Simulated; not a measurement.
# CH3+ (singlet): from Hartree-Fock to the top rungs at distance C1–H4 = 1.093 Å, cc-pVDZ, part 2 of 2

Gaussian basis; cc-pVDZ, core rule «outside noble gas», up to 1 orbitals frozen.

## Step 12: CASSCF and NEVPT2, 6 electrons in 7 orbitals

in.yaml reads:

```yaml
crystal:
  periodic: [false, false, false]
  atoms:
    - {symbol: C, position_ang: [0.000000, 0.000000, 0.000000]}
    - {symbol: H, position_ang: [1.093152, 0.013897, -0.000233]}
    - {symbol: H, position_ang: [-0.558612, 0.939744, -0.002802]}
    - {symbol: H, position_ang: [-0.534540, -0.953642, 0.003036]}
basis:
  gaussian: {orbitals: cc-pVDZ}
total_charge: 1
correlation: {method: sc_nevpt2, electrons: outside_noble_gas, active_space: {window: {electrons: 6, orbitals: 7}, shells: [{species: C, l: s, shell: 2}, {species: C, l: p, shell: 2}, {species: H, l: s, shell: 1}]}}
```

On the command line:

```bash
> dft run in.yaml --threads 1 --pin off --events-out ev --progress --plain --max-ram 2393MiB
```

The program printed:

```text
Functional definition: HF
  name "HF"
  cite "Fock, Z. Phys. 61, 126 (1930) doi:10.1007/BF01340294"
  parent pbe
  exchange = exact_x
  correlation = 0
512 factors; integrals over basis functions are off by at most 2.0e-7 eV
mean field evaluation 1: about -1067.2359 eV, gradient 1.2e1 eV
mean field evaluation 2: about -1067.2349 eV, gradient 1.2e1 eV
mean field evaluation 4: about -1067.6572 eV, gradient 5.9e-1 eV
mean field evaluation 8: about -1067.6584 eV, gradient 4.3e-7 eV
mean field -1067.65841247 eV, -39.2357229735 hartree, gradient 8.9e-7 eV, S^2 0.000000; 0 other end points of the search recorded, 0 dependent functions left out
reference -1067.65841247 eV, -39.2357229735 hartree; 4, 4 occupied and 25, 25 virtual orbitals, 512 factors
state -1069.41725667 eV, -39.3003593055 hartree
state -1069.41725667 eV, -39.3003593055 hartree; corrected -1070.70662732 eV, -39.3477428032 hartree
Total energy: -1070.70662732 eV, -39.3477428032 hartree
Checks for a lower state left out: starts, orbital_swaps
```

It took 0.75 s on 1 thread of Intel Xeon Platinum 8488C, shared host.

From the report: 321 determinants; active occupations 1.98, 1.98, 1.97, 0.02, 0.02, 0.02, 0.01.

## Step 13: Full CI

in.yaml: that of step 12 with these lines changed.

```diff
@@ -10,2 +10,2 @@
 total_charge: 1
-correlation: {method: sc_nevpt2, electrons: outside_noble_gas, active_space: {window: {electrons: 6, orbitals: 7}, shells: [{species: C, l: s, shell: 2}, {species: C, l: p, shell: 2}, {species: H, l: s, shell: 1}]}}
+correlation: {method: fci, electrons: outside_noble_gas}
```

Same command.

The program printed:

```text
Functional definition: HF
  name "HF"
  cite "Fock, Z. Phys. 61, 126 (1930) doi:10.1007/BF01340294"
  parent pbe
  exchange = exact_x
  correlation = 0
512 factors; integrals over basis functions are off by at most 2.0e-7 eV
mean field evaluation 1: about -1067.2359 eV, gradient 1.2e1 eV
mean field evaluation 2: about -1067.2349 eV, gradient 1.2e1 eV
mean field evaluation 4: about -1067.6572 eV, gradient 5.9e-1 eV
mean field evaluation 8: about -1067.6584 eV, gradient 4.3e-7 eV
mean field -1067.65841247 eV, -39.2357229735 hartree, gradient 8.9e-7 eV, S^2 0.000000; 0 other end points of the search recorded, 0 dependent functions left out
1 core orbitals not correlated: weight in the atoms' cores, before any rotation towards them, 1.000 or more for the frozen orbitals, at most 0.000 for the correlated occupied ones
reference -1067.65841247 eV, -39.2357229735 hartree; 3, 3 occupied and 25, 25 virtual orbitals, 512 factors
state -1071.24925536 eV, -39.3676840156 hartree
Total energy: -1071.24925536 eV, -39.3676840156 hartree
```

It took 6.5 s on 1 thread of Intel Xeon Platinum 8488C, shared host; peak memory 0.32 GiB.

From the report: 2,701,046 determinants, symmetry A1.

## Step 14: Natural occupations

Natural occupations of the FCI state about the gap (report; correlated orbitals 1 to 10): 1.966, 1.961, 1.961, 0.020, 0.020, 0.019, 0.016, 0.007, 0.007, 0.006. The count of effectively unpaired electrons, Σ n²(2 − n)², is 0.02; a single determinant of this spin has 0.

## Step 15: All levels against the top one

The yardstick is full CI for this spin, exact in this basis with these frozen cores. Rows without a time come out of other runs: HF, MP2 and CCSD of CCSD(T), CCSDT of CCSDT(Q), CASSCF and MRCISD of the multireference runs. The times of RCCSD(T) include forces.

Differences are taken before rounding.

| method | energy from the lowest RHF (meV) | from FCI (meV) | time |
| --- | --- | --- | --- |
| RHF | 0.0 | +3590.8 |  |
| RMP2 | -2884.2 | +706.6 |  |
| CISD | -3431.2 | +159.7 | 0.42 s |
| RCCSD | -3529.3 | +61.5 |  |
| RCCSD(T) | -3579.5 | +11.4 | 0.24 s |
| BCCD(T) | -3579.5 | +11.4 | 0.21 s |
| RCCSDT | -3589.0 | +1.8 |  |
| RCCSDT(Q) | -3590.6 | +0.3 | 0.6 s |
| RCCSDTQ | -3590.8 | 0.0 | 5.5 s |
| CASSCF pair | -425.9 | +3165.0 |  |
| NEVPT2 pair | -2900.1 | +690.8 | 0.21 s |
| MRCISD pair | -3463.6 | +127.2 |  |
| MRCISD+Q pair | -3602.7 | -11.9 | 0.33 s |
| CASSCF valence | -1758.8 | +1832.0 |  |
| NEVPT2 valence | -3048.2 | +542.6 | 0.75 s |
| MRCISD valence | -3530.2 | +60.7 |  |
| MRCISD+Q valence | -3574.6 | +16.3 | 1.2 s |
| MRCISD+Q(relaxed) valence | -3603.4 | -12.5 | 1.4 s |
| FCI | -3590.8 | 0 | 6.5 s |

Among the levels timed on like hardware and quicker than the yardstick, those that no quicker one beats, quickest first: BCCD(T) (0.21 s, +11.4 meV); RCCSD(T) (0.24 s, +11.4 meV); RCCSDT(Q) (0.6 s, +0.3 meV); RCCSDTQ (5.5 s, 0.0 meV). Runs this short are mostly start-up, so their order is noise.

## Step 16: Results

What follows sums up all 2 parts.

```
                         quantity                                                                                                      value
         FCI below the RHF energy                                                                                                 -3.5908 eV
                    RMP2 from FCI                                                                                                 +706.6 meV
                   RCCSD from FCI                                                                                                  +61.5 meV
                RCCSD(T) from FCI                                                                                                  +11.4 meV
               RCCSDT(Q) from FCI                                                                                                   +0.3 meV
             NEVPT2 pair from FCI                                                                                                 +690.8 meV
           MRCISD+Q pair from FCI                                                                                                  -11.9 meV
          NEVPT2 valence from FCI                                                                                                 +542.6 meV
levels within 1 kcal/mol (43 meV)  RCCSD(T), BCCD(T), RCCSDT, RCCSDT(Q), RCCSDTQ, MRCISD+Q pair, MRCISD+Q valence, MRCISD+Q(relaxed) valence
                    T1 diagnostic                                                                                                      0.004
   effectively unpaired electrons                                                                                                       0.02
```

RCCSD(T) misses by +11.4 meV, 0.3 % of the correlation energy. MRCISD+Q pair, MRCISD+Q(relaxed) valence fall below full CI: the +Q correction isn't variational, and the cores differ from full CI's. One determinant dominates. Of the multireference levels listed MRCISD+Q pair comes nearest in total energy (-11.9 meV), which doesn't show that its space is the better one. These misses are within one basis, not against nature.
